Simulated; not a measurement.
With HSE06 in a plane-wave PAW code, CaF$_{2}$ in the fluorite structure (Fm-3m) relaxes to a = 5.467 Å. Ca has 8 nearest neighbours from 2.37 Å (cubic); F has 4 nearest neighbours from 2.37 Å (tetrahedral).

The Kohn–Sham gap is 9.35 eV (indirect). The valence maximum lies at X and the conduction minimum at Γ.

The bulk modulus is 83.4 GPa. Bader charges are Ca +1.72, F -0.86 e.

Measured, for comparison: gap (eV) 11.80 [indirect; temperature not stated; as given in E. Cadelano, G. Cappellini, The European Physical Journal B (2011), arXiv:1107.5962] against 9.35; a (Å) 5.466 [temperature not stated; as given in M. Råsander, M. A. Moram, The Journal of Chemical Physics (2015), arXiv:1505.02379] against 5.467; B₀ (GPa) 83.0 [temperature not stated; as given in On the Morphology of Group II Metal Fluoride Nanocrystals at Finite Temperature and Partial Pressure of HF, PMC6154342] against 83.4. The calculation is for a static lattice.

The HSE06 relaxation kept the symmetry of its start. The hybrid was solved on a coarse mesh, the path and, where they were found, the r²SCAN edge points; its band edges are the extreme levels among these.

Potentials: the later of the program's two PAW sets.
